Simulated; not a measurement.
# AlHCl (quartet): PBE, r2SCAN, PBE0, B3LYP, CAM-B3LYP, wB97M-V over vertical spin and charge gaps, cc-pVTZ

How well do these functionals follow the top wave-function level for AlHCl (quartet) over vertical spin and charge gaps?

The runs use an electronic-structure code, Gaussian basis; cc-pVTZ, all electrons in the functionals.

To be run: PBE, r2SCAN, PBE0, B3LYP, CAM-B3LYP, wB97M-V, at charge 0, quartet; charge 0, doublet; charge 0, sextet; charge 1, triplet; charge 1, quintet (not every functional at every point).

14 further runs of the same task are left out: 12 for a known fault of the program, 2 set aside as unsound or not needed.

## 1. The system

The geometry is a PBE0/def2-TZVP stationary point (not a proven minimum).

3 atoms, charge 0, spin multiplicity 4.

Atoms are counted from 1 here; the program's logs count them from 0.

Bond lengths: Al1–Cl2 2.197 Å, Al1–H3 1.817 Å. Angles: Cl2–Al1–H3 63.0°.

No dispersion term is added; wB97M-V holds VV10 nonlocal correlation. B3LYP takes the VWN-RPA correlation.

The geometry shown and the zero of energy belong to the point charge 0, quartet. The yardstick, UCCSDT(Q), and other wave-function levels (R restricted, U unrestricted, valence and pair active spaces) come from earlier runs.

## 2. PBE, charge 0, quartet

File in.yaml:

```yaml
crystal:
  periodic: [false, false, false]
  atoms:
    - {symbol: Al, position_ang: [0.000000, -0.050236, 1.239922]}
    - {symbol: Cl, position_ang: [0.000000, -0.006816, -0.956330]}
    - {symbol: H, position_ang: [0.000000, 1.584516, 0.446218]}
basis:
  gaussian: {orbitals: cc-pVTZ}
magnetization: {spin_polarized: true, initial_magnetization: 3}
hamiltonian: {xc: {name: PBE}}
output: {orbitals: {seedname: orbitals}}
```

On the command line:

```
> dft run in.yaml --threads 1 --pin off --events-out ev --progress --plain --max-ram 4096MiB --backend cpu
```

What it wrote (excerpt; [...] marks lines left out):

```text
Functional definition: PBE
  name "PBE"
  cite "Perdew, Burke & Ernzerhof, Phys. Rev. Lett. 77, 3865 (1996) doi:10.1103/PhysRevLett.77.3865"
  parent pbe
[...]
606 factors; their error is unknown
[...]
mean field -19123.89054656 eV, -702.7900149474 hartree, gradient 3.5e-5 eV, S^2 3.752643; 0 other end points of the search recorded, 0 dependent functions left out
reference -19123.89058082 eV, -702.7900162067 hartree; 17, 14 occupied and 65, 68 virtual orbitals, 606 factors
Total energy: -19123.89058082 eV, -702.7900162067 hartree
```

Wall time 1.5 s (1 thread of AMD EPYC 7R13, shared host).

From the report: ⟨S²⟩ of the determinant 3.753 (pure quartet: 3.75).

## 3. PBE, charge 0, doublet

Changes to in.yaml since step 2:

```diff
@@ -8,3 +8,3 @@
   gaussian: {orbitals: cc-pVTZ}
-magnetization: {spin_polarized: true, initial_magnetization: 3}
+magnetization: {spin_polarized: true, initial_magnetization: 1}
 hamiltonian: {xc: {name: PBE}}
```

The command is unchanged.

What it wrote (excerpt; [...] marks lines left out):

```text
Functional definition: PBE
  name "PBE"
  cite "Perdew, Burke & Ernzerhof, Phys. Rev. Lett. 77, 3865 (1996) doi:10.1103/PhysRevLett.77.3865"
  parent pbe
[...]
606 factors; their error is unknown
[...]
mean field -19126.96997584 eV, -702.9031818863 hartree, gradient 3.8e-5 eV, S^2 0.762089; 0 other end points of the search recorded, 0 dependent functions left out
reference -19126.97000742 eV, -702.9031830467 hartree; 16, 15 occupied and 66, 67 virtual orbitals, 606 factors
Total energy: -19126.97000742 eV, -702.9031830467 hartree
```

It took 1.5 s on 1 thread of AMD EPYC 7R13, shared host.

From the report: ⟨S²⟩ of the determinant 0.762 (pure doublet: 0.75).

From charge 0, quartet: -3.079 eV.

## 4. PBE, charge 0, sextet

Changes to in.yaml since step 3:

```diff
@@ -8,3 +8,3 @@
   gaussian: {orbitals: cc-pVTZ}
-magnetization: {spin_polarized: true, initial_magnetization: 1}
+magnetization: {spin_polarized: true, initial_magnetization: 5}
 hamiltonian: {xc: {name: PBE}}
```

Same command.

What it wrote (excerpt; [...] marks lines left out):

```text
Functional definition: PBE
  name "PBE"
  cite "Perdew, Burke & Ernzerhof, Phys. Rev. Lett. 77, 3865 (1996) doi:10.1103/PhysRevLett.77.3865"
  parent pbe
[...]
606 factors; their error is unknown
[...]
mean field -19116.65704261 eV, -702.5241885802 hartree, gradient 1.4e-5 eV, S^2 8.753817; 4 other end points of the search recorded, 0 dependent functions left out
reference -19116.65707579 eV, -702.5241897996 hartree; 18, 13 occupied and 64, 69 virtual orbitals, 606 factors
Total energy: -19116.65707579 eV, -702.5241897996 hartree
```

It took 3.5 s on 1 thread of AMD EPYC 7R13, shared host.

From the report: ⟨S²⟩ of the determinant 8.754 (pure sextet: 8.75).

From charge 0, quartet: +7.234 eV.

## 5. PBE, charge 1, triplet

Changes to in.yaml since step 4:

```diff
@@ -8,3 +8,4 @@
   gaussian: {orbitals: cc-pVTZ}
-magnetization: {spin_polarized: true, initial_magnetization: 5}
+total_charge: 1
+magnetization: {spin_polarized: true, initial_magnetization: 2}
 hamiltonian: {xc: {name: PBE}}
```

Same command.

What it wrote (excerpt; [...] marks lines left out):

```text
Functional definition: PBE
  name "PBE"
  cite "Perdew, Burke & Ernzerhof, Phys. Rev. Lett. 77, 3865 (1996) doi:10.1103/PhysRevLett.77.3865"
  parent pbe
[...]
606 factors; their error is unknown
[...]
mean field -19117.61816259 eV, -702.5595090882 hartree, gradient 1.6e-5 eV, S^2 2.003943; 3 other end points of the search recorded, 0 dependent functions left out
reference -19117.61819906 eV, -702.5595104285 hartree; 16, 14 occupied and 66, 68 virtual orbitals, 606 factors
Total energy: -19117.61819906 eV, -702.5595104285 hartree
```

Wall time 2.4 s (1 thread of AMD EPYC 7R13, shared host).

From the report: ⟨S²⟩ of the determinant 2.004 (pure triplet: 2.00).

From charge 0, quartet: +6.272 eV.

## 6. PBE, charge 1, quintet

Changes to in.yaml since step 5:

```diff
@@ -9,3 +9,3 @@
 total_charge: 1
-magnetization: {spin_polarized: true, initial_magnetization: 2}
+magnetization: {spin_polarized: true, initial_magnetization: 4}
 hamiltonian: {xc: {name: PBE}}
```

The command is unchanged.

What it wrote (excerpt; [...] marks lines left out):

```text
Functional definition: PBE
  name "PBE"
  cite "Perdew, Burke & Ernzerhof, Phys. Rev. Lett. 77, 3865 (1996) doi:10.1103/PhysRevLett.77.3865"
  parent pbe
[...]
606 factors; their error is unknown
[...]
mean field -19111.81198452 eV, -702.3461359795 hartree, gradient 1.8e-5 eV, S^2 6.004093; 4 other end points of the search recorded, 0 dependent functions left out
reference -19111.81202146 eV, -702.3461373371 hartree; 17, 13 occupied and 65, 69 virtual orbitals, 606 factors
Total energy: -19111.81202146 eV, -702.3461373371 hartree
```

Wall time 3.1 s (1 thread of AMD EPYC 7R13, shared host).

From the report: ⟨S²⟩ of the determinant 6.004 (pure quintet: 6.00).

From charge 0, quartet: +12.079 eV.

## 7. r2SCAN, charge 0, quartet

File in.yaml:

```yaml
crystal:
  periodic: [false, false, false]
  atoms:
    - {symbol: Al, position_ang: [0.000000, -0.050236, 1.239922]}
    - {symbol: Cl, position_ang: [0.000000, -0.006816, -0.956330]}
    - {symbol: H, position_ang: [0.000000, 1.584516, 0.446218]}
basis:
  gaussian: {orbitals: cc-pVTZ}
magnetization: {spin_polarized: true, initial_magnetization: 3}
hamiltonian: {xc: {name: r2SCAN}}
output: {forces: true}
```

The command is unchanged.

What it wrote:

```text
Functional definition: r2SCAN
  name "r2SCAN"
  cite "Furness, Kaplan, Ning, Perdew & Sun, J. Phys. Chem. Lett. 11, 8208 (2020) doi:10.1021/acs.jpclett.0c02405"
  cite "Furness, Kaplan, Ning, Perdew & Sun, J. Phys. Chem. Lett. 11, 9248 (2020) doi:10.1021/acs.jpclett.0c03077"
  parent r2scan
  parameter k0 = 0.174
  parameter k1 = 0.065
  parameter a1 = 4.9479
  exchange = r2scan_x(k0 = k0, k1 = k1, a1 = a1)
  correlation = r2scan_c
606 factors; their error is unknown
mean field evaluation 1: about -19130.6663 eV, gradient 7.9e0 eV
mean field evaluation 2: about -19130.7726 eV, gradient 8.9e0 eV
mean field evaluation 4: about -19131.3682 eV, gradient 1.4e0 eV
mean field evaluation 8: about -19131.3820 eV, gradient 4.1e-2 eV
mean field evaluation 16: about -19131.3665 eV, gradient 8.4e-5 eV
mean field -19131.36650386 eV, -703.0647513108 hartree, gradient 8.4e-5 eV, S^2 3.756186; 0 other end points of the search recorded, 0 dependent functions left out
the calculation of the forces begins
reference -19131.36651754 eV, -703.0647518135 hartree; 17, 14 occupied and 65, 68 virtual orbitals, 606 factors
Total energy: -19131.36651754 eV, -703.0647518135 hartree
Atom 0 at     0.000000    -0.050236     1.239922 Å, force    -0.000000    -0.033971     0.115949 eV/Å
Atom 1 at     0.000000    -0.006816    -0.956330 Å, force     0.000000    -0.032644    -0.130940 eV/Å
Atom 2 at     0.000000     1.584516     0.446218 Å, force     0.000000     0.066616     0.014992 eV/Å
Dipole moment:     0.000000     0.013100     0.174978 e Å
```

Wall time 3.5 s (1 thread of AMD EPYC 7R13, shared host).

From the report: ⟨S²⟩ of the determinant 3.756 (pure quartet: 3.75).

## 8. r2SCAN, charge 0, doublet

Changes to in.yaml since step 7:

```diff
@@ -8,4 +8,3 @@
   gaussian: {orbitals: cc-pVTZ}
-magnetization: {spin_polarized: true, initial_magnetization: 3}
+magnetization: {spin_polarized: true, initial_magnetization: 1}
 hamiltonian: {xc: {name: r2SCAN}}
-output: {forces: true}
```

Launched as before.

What it wrote (excerpt; [...] marks lines left out):

```text
Functional definition: r2SCAN
  name "r2SCAN"
  cite "Furness, Kaplan, Ning, Perdew & Sun, J. Phys. Chem. Lett. 11, 8208 (2020) doi:10.1021/acs.jpclett.0c02405"
  cite "Furness, Kaplan, Ning, Perdew & Sun, J. Phys. Chem. Lett. 11, 9248 (2020) doi:10.1021/acs.jpclett.0c03077"
  parent r2scan
[...]
606 factors; their error is unknown
[...]
mean field -19134.19649582 eV, -703.1687515973 hartree, gradient 5.6e-5 eV, S^2 0.782512; 0 other end points of the search recorded, 0 dependent functions left out
reference -19134.19650803 eV, -703.1687520461 hartree; 16, 15 occupied and 66, 67 virtual orbitals, 606 factors
Total energy: -19134.19650803 eV, -703.1687520461 hartree
```

Run time: 3.2 s. Hardware: 1 thread of AMD EPYC 7R13, shared host.

From the report: ⟨S²⟩ of the determinant 0.783 (pure doublet: 0.75).

From charge 0, quartet: -2.830 eV.

## 9. r2SCAN, charge 0, sextet

Changes to in.yaml since step 8:

```diff
@@ -8,3 +8,4 @@
   gaussian: {orbitals: cc-pVTZ}
-magnetization: {spin_polarized: true, initial_magnetization: 1}
+magnetization: {spin_polarized: true, initial_magnetization: 5}
 hamiltonian: {xc: {name: r2SCAN}}
+output: {forces: true}
```

The command is unchanged.

What it wrote:

```text
Functional definition: r2SCAN
  name "r2SCAN"
  cite "Furness, Kaplan, Ning, Perdew & Sun, J. Phys. Chem. Lett. 11, 8208 (2020) doi:10.1021/acs.jpclett.0c02405"
  cite "Furness, Kaplan, Ning, Perdew & Sun, J. Phys. Chem. Lett. 11, 9248 (2020) doi:10.1021/acs.jpclett.0c03077"
  parent r2scan
  parameter k0 = 0.174
  parameter k1 = 0.065
  parameter a1 = 4.9479
  exchange = r2scan_x(k0 = k0, k1 = k1, a1 = a1)
  correlation = r2scan_c
606 factors; their error is unknown
mean field evaluation 1: about -19120.6554 eV, gradient 1.8e1 eV
mean field evaluation 2: about -19119.3378 eV, gradient 2.6e1 eV
mean field evaluation 4: about -19124.2418 eV, gradient 9.0e-1 eV
mean field evaluation 8: about -19124.2501 eV, gradient 4.4e-2 eV
mean field evaluation 16: about -19124.2342 eV, gradient 3.1e-5 eV
mean field evaluation 32: about -19123.9389 eV, gradient 9.0e-1 eV
mean field -19124.23423096 eV, -702.8026451164 hartree, gradient 1.8e-5 eV, S^2 8.757667; 4 other end points of the search recorded, 0 dependent functions left out
the calculation of the forces begins
reference -19124.23424421 eV, -702.8026456032 hartree; 18, 13 occupied and 64, 69 virtual orbitals, 606 factors
Total energy: -19124.23424421 eV, -702.8026456032 hartree
Atom 0 at     0.000000    -0.050236     1.239922 Å, force    -0.000000    -1.665377     4.211729 eV/Å
Atom 1 at     0.000000    -0.006816    -0.956330 Å, force    -0.000000     0.181026    -3.336462 eV/Å
Atom 2 at     0.000000     1.584516     0.446218 Å, force     0.000000     1.484351    -0.875268 eV/Å
Dipole moment:     0.000000     0.225201    -0.892731 e Å
```

It took 11 s on 1 thread of AMD EPYC 7R13, shared host.

From the report: ⟨S²⟩ of the determinant 8.758 (pure sextet: 8.75).

From charge 0, quartet: +7.132 eV.

## 10. r2SCAN, charge 1, triplet

Changes to in.yaml since step 9:

```diff
@@ -8,3 +8,4 @@
   gaussian: {orbitals: cc-pVTZ}
-magnetization: {spin_polarized: true, initial_magnetization: 5}
+total_charge: 1
+magnetization: {spin_polarized: true, initial_magnetization: 2}
 hamiltonian: {xc: {name: r2SCAN}}
```

The command is unchanged.

What it wrote:

```text
Functional definition: r2SCAN
  name "r2SCAN"
  cite "Furness, Kaplan, Ning, Perdew & Sun, J. Phys. Chem. Lett. 11, 8208 (2020) doi:10.1021/acs.jpclett.0c02405"
  cite "Furness, Kaplan, Ning, Perdew & Sun, J. Phys. Chem. Lett. 11, 9248 (2020) doi:10.1021/acs.jpclett.0c03077"
  parent r2scan
  parameter k0 = 0.174
  parameter k1 = 0.065
  parameter a1 = 4.9479
  exchange = r2scan_x(k0 = k0, k1 = k1, a1 = a1)
  correlation = r2scan_c
606 factors; their error is unknown
mean field evaluation 1: about -19119.5195 eV, gradient 3.0e1 eV
mean field evaluation 2: about -19058.5897 eV, gradient 8.7e1 eV
mean field evaluation 4: about -19124.6554 eV, gradient 7.1e0 eV
mean field evaluation 8: about -19124.9818 eV, gradient 1.8e-1 eV
mean field evaluation 16: about -19124.9665 eV, gradient 1.0e-4 eV
mean field -19124.96646203 eV, -702.8295541116 hartree, gradient 4.9e-5 eV, S^2 2.008717; 0 other end points of the search recorded, 0 dependent functions left out
the calculation of the forces begins
reference -19124.96647588 eV, -702.8295546207 hartree; 16, 14 occupied and 66, 68 virtual orbitals, 606 factors
Total energy: -19124.96647588 eV, -702.8295546207 hartree
Atom 0 at     0.000000    -0.050236     1.239922 Å, force     0.000000     0.128429    -1.077543 eV/Å
Atom 1 at     0.000000    -0.006816    -0.956330 Å, force    -0.000000    -0.125237     0.932507 eV/Å
Atom 2 at     0.000000     1.584516     0.446218 Å, force     0.000000    -0.003193     0.145036 eV/Å
Dipole moment:     0.000000     0.008193     1.066685 e Å
```

Wall time 3.1 s (1 thread of AMD EPYC 7R13, shared host).

From the report: ⟨S²⟩ of the determinant 2.009 (pure triplet: 2.00).

From charge 0, quartet: +6.400 eV.

## 11. r2SCAN, charge 1, quintet

Changes to in.yaml since step 10:

```diff
@@ -9,3 +9,3 @@
 total_charge: 1
-magnetization: {spin_polarized: true, initial_magnetization: 2}
+magnetization: {spin_polarized: true, initial_magnetization: 4}
 hamiltonian: {xc: {name: r2SCAN}}
```

Launched as before.

What it wrote:

```text
Functional definition: r2SCAN
  name "r2SCAN"
  cite "Furness, Kaplan, Ning, Perdew & Sun, J. Phys. Chem. Lett. 11, 8208 (2020) doi:10.1021/acs.jpclett.0c02405"
  cite "Furness, Kaplan, Ning, Perdew & Sun, J. Phys. Chem. Lett. 11, 9248 (2020) doi:10.1021/acs.jpclett.0c03077"
  parent r2scan
  parameter k0 = 0.174
  parameter k1 = 0.065
  parameter a1 = 4.9479
  exchange = r2scan_x(k0 = k0, k1 = k1, a1 = a1)
  correlation = r2scan_c
606 factors; their error is unknown
mean field evaluation 1: about -19117.8080 eV, gradient 1.6e1 eV
mean field evaluation 2: about -19118.3062 eV, gradient 1.4e1 eV
mean field evaluation 4: about -19119.3617 eV, gradient 1.1e0 eV
mean field evaluation 8: about -19119.3559 eV, gradient 2.9e-2 eV
mean field evaluation 16: about -19119.3559 eV, gradient 2.0e-5 eV
mean field evaluation 32: about -19119.2968 eV, gradient 1.8e0 eV
mean field -19119.35591874 eV, -702.6233704489 hartree, gradient 2.4e-5 eV, S^2 6.008202; 4 other end points of the search recorded, 0 dependent functions left out
the calculation of the forces begins
reference -19119.35593339 eV, -702.6233709871 hartree; 17, 13 occupied and 65, 69 virtual orbitals, 606 factors
Total energy: -19119.35593339 eV, -702.6233709871 hartree
Atom 0 at     0.000000    -0.050236     1.239922 Å, force     0.000000    -0.568815     2.558300 eV/Å
Atom 1 at     0.000000    -0.006816    -0.956330 Å, force    -0.000000    -0.245430    -2.560712 eV/Å
Atom 2 at     0.000000     1.584516     0.446218 Å, force     0.000000     0.814245     0.002412 eV/Å
Dipole moment:     0.000000     0.112972     0.147726 e Å
```

Wall time 8 s (1 thread of AMD EPYC 7R13, shared host).

From the report: ⟨S²⟩ of the determinant 6.008 (pure quintet: 6.00).

From charge 0, quartet: +12.011 eV.

## 12. PBE0, charge 0, quartet

Changes to in.yaml since step 11:

```diff
@@ -8,5 +8,4 @@
   gaussian: {orbitals: cc-pVTZ}
-total_charge: 1
-magnetization: {spin_polarized: true, initial_magnetization: 4}
-hamiltonian: {xc: {name: r2SCAN}}
-output: {forces: true}
+magnetization: {spin_polarized: true, initial_magnetization: 3}
+hamiltonian: {xc: {name: PBE0}}
+output: {forces: true, orbitals: {seedname: orbitals}}
```

The command is unchanged.

What it wrote (excerpt; [...] marks lines left out):

```text
Functional definition: PBE0
  name "PBE0"
  cite "Adamo & Barone, J. Chem. Phys. 110, 6158 (1999) doi:10.1063/1.478522"
  cite "Perdew, Burke & Ernzerhof, Phys. Rev. Lett. 77, 3865 (1996) doi:10.1103/PhysRevLett.77.3865"
  parent pbe
[...]
644 factors; their error is unknown
[...]
mean field -19125.52467969 eV, -702.8500682324 hartree, gradient 5.2e-5 eV, S^2 3.754848; 1 other end points of the search recorded, 0 dependent functions left out
[...]
reference -19125.52470550 eV, -702.8500691809 hartree; 17, 14 occupied and 65, 68 virtual orbitals, 644 factors
Total energy: -19125.52470550 eV, -702.8500691809 hartree
Atom 0 at     0.000000    -0.050236     1.239922 Å, force     0.000000    -0.028599     0.113582 eV/Å
Atom 1 at     0.000000    -0.006816    -0.956330 Å, force    -0.000000    -0.005231    -0.107023 eV/Å
Atom 2 at     0.000000     1.584516     0.446218 Å, force     0.000000     0.033830    -0.006558 eV/Å
Dipole moment:     0.000000     0.016036     0.159143 e Å
```

Run time: 2.1 s. Hardware: 1 thread of AMD EPYC 7R13, shared host.

From the report: ⟨S²⟩ of the determinant 3.755 (pure quartet: 3.75).

Orbitals, density, ELF and potential are computed afterwards from the orbital file.

Frontier orbitals at PBE0/cc-pVTZ (alpha spin), with the share of their density that lies nearest to each atom:

```tsv
orbital	energy (eV)	lies on
HOMO-1	-7.49	Al1 57 %; H3 23 %; Cl2 20 %
HOMO	-4.26	Al1 82 %; H3 10 %; Cl2 8 %
LUMO	-1.28	Al1 75 %; H3 15 %; Cl2 10 %
```

ELF in a plane through or near 3 of the atoms.

Ten even steps from ' ' (0.00) to '@' (1.00):
```
                                                        
                                                        
                              ....::::....              
                          ....::==++++==--::..          
              ......      ....--==++****++--::          
        ..::--========--::....    ....==++==--..        
        ::--++**####**++==..  ..====..::====--..        
      ..--**##%%%%%%%%%%##....**++%%++  ::--::..        
      ::==**%%%%==--++%%##::..==####--  ..::..          
      ::==####====%%::**##++--..      ....              
      ::==##%%**::==..++**==========--::..              
      ..--**##%%%%######====**@@@@@@%%**::              
        ::==##%%%%%%##++--**%%@@@@@@@@%%--              
        ..::==++****==....**%%@@@@@@@@%%++..            
          ..::----::..  ..**%%@@@@@@@@%%++..            
                          --++%%@@@@%%++..              
                          ..::++****==::                
                                                        
                                                        
                                                        
```
The map spans 7.8 Å across and 7.1 Å up, centred on the molecule. Atoms in the plane (x, y in Å): Al1 (0.8, 0.8), Cl2 (-1.3, 0.1), H3 (0.5, -1.0).

On the surface of density 0.002 e/bohr³ the electrostatic potential runs from -0.37 to 2.20 V.

The spin density lies nearest to Al1 59 %; H3 24 %; Cl2 17 %.

## 13. PBE0, charge 0, doublet

Changes to in.yaml since step 12:

```diff
@@ -8,4 +8,4 @@
   gaussian: {orbitals: cc-pVTZ}
-magnetization: {spin_polarized: true, initial_magnetization: 3}
+magnetization: {spin_polarized: true, initial_magnetization: 1}
 hamiltonian: {xc: {name: PBE0}}
-output: {forces: true, orbitals: {seedname: orbitals}}
+output: {orbitals: {seedname: orbitals}}
```

The command is unchanged.

What it wrote (excerpt; [...] marks lines left out):

```text
Functional definition: PBE0
  name "PBE0"
  cite "Adamo & Barone, J. Chem. Phys. 110, 6158 (1999) doi:10.1063/1.478522"
  cite "Perdew, Burke & Ernzerhof, Phys. Rev. Lett. 77, 3865 (1996) doi:10.1103/PhysRevLett.77.3865"
  parent pbe
[...]
644 factors; their error is unknown
[...]
mean field -19128.52333371 eV, -702.9602667351 hartree, gradient 1.3e-5 eV, S^2 0.774588; 0 other end points of the search recorded, 0 dependent functions left out
reference -19128.52335749 eV, -702.9602676091 hartree; 16, 15 occupied and 66, 67 virtual orbitals, 644 factors
Total energy: -19128.52335749 eV, -702.9602676091 hartree
```

Wall time 1.8 s (1 thread of AMD EPYC 7R13, shared host).

From the report: ⟨S²⟩ of the determinant 0.775 (pure doublet: 0.75).

From charge 0, quartet: -2.999 eV.

## 14. PBE0, charge 0, sextet

Changes to in.yaml since step 13:

```diff
@@ -8,4 +8,4 @@
   gaussian: {orbitals: cc-pVTZ}
-magnetization: {spin_polarized: true, initial_magnetization: 1}
+magnetization: {spin_polarized: true, initial_magnetization: 5}
 hamiltonian: {xc: {name: PBE0}}
-output: {orbitals: {seedname: orbitals}}
+output: {forces: true, orbitals: {seedname: orbitals}}
```

The command is unchanged.

What it wrote (excerpt; [...] marks lines left out):

```text
Functional definition: PBE0
  name "PBE0"
  cite "Adamo & Barone, J. Chem. Phys. 110, 6158 (1999) doi:10.1063/1.478522"
  cite "Perdew, Burke & Ernzerhof, Phys. Rev. Lett. 77, 3865 (1996) doi:10.1103/PhysRevLett.77.3865"
  parent pbe
[...]
644 factors; their error is unknown
[...]
mean field -19118.39091732 eV, -702.5879073009 hartree, gradient 9.3e-6 eV, S^2 8.755432; 1 other end points of the search recorded, 0 dependent functions left out
[...]
reference -19118.39094255 eV, -702.5879082279 hartree; 18, 13 occupied and 64, 69 virtual orbitals, 644 factors
Total energy: -19118.39094255 eV, -702.5879082279 hartree
Atom 0 at     0.000000    -0.050236     1.239922 Å, force    -0.000000    -1.683304     4.121770 eV/Å
Atom 1 at     0.000000    -0.006816    -0.956330 Å, force     0.000000     0.124575    -3.284863 eV/Å
Atom 2 at     0.000000     1.584516     0.446218 Å, force     0.000000     1.558729    -0.836907 eV/Å
Dipole moment:     0.000000     0.233448    -0.880537 e Å
```

Run time: 4.2 s. Hardware: 1 thread of AMD EPYC 7R13, shared host.

From the report: ⟨S²⟩ of the determinant 8.755 (pure sextet: 8.75).

From charge 0, quartet: +7.134 eV.

(Part 1 of 3 ends here.)
